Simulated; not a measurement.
hcp Cd was calculated with LDA (PAW).

Run with plane-wave cutoff 520 eV, 24×24×12 k mesh (along the axes of the cell as run), Fermi–Dirac smearing of a width set by the program, scalar-relativistic PAW data made under PBE.

Computed at the level's own relaxed cell.

```
CELL_PARAMETERS angstrom
      2.90299     0.00000     0.00000
     -1.45149     2.51406     0.00000
      0.00000     0.00000     5.49708
ATOMIC_POSITIONS crystal
  Cd 0.66667 0.33333 0.75000
  Cd 0.33333 0.66667 0.25000
```

Q: Give the elastic tensor (Voigt notation, GPa, ions relaxed, in the Cartesian axes of the cell as printed).

A: 
```
  152.2    57.2    43.7     0.0     0.0     0.0
   57.2   152.2    43.7     0.0     0.0     0.0
   43.7    43.7    68.5     0.0     0.0     0.0
    0.0     0.0     0.0    18.5     0.0     0.0
    0.0     0.0     0.0     0.0    18.5     0.0
    0.0     0.0     0.0     0.0     0.0    47.5
```

Measured, for comparison: elastic constant C11 114 GPa, elastic constant C12 39.5 GPa, elastic constant C44 19.9 GPa, elastic constant C33 50.9 GPa, elastic constant C13 39.9 GPa (temperature not stated, not corrected to a static lattice; as tabulated in Blaschke (2019), arXiv:1902.02451). Computed (rounded) less measured: elastic constant C11 +33 %, elastic constant C12 +45 %, elastic constant C44 -7 %, elastic constant C33 +35 %, elastic constant C13 +10 %. A static lattice is as a rule a little smaller and stiffer than an uncorrected measurement, which can account for part of this.

Static lattice: no zero-point or thermal effects.

The program is a quantum-chemistry and plane-wave code.
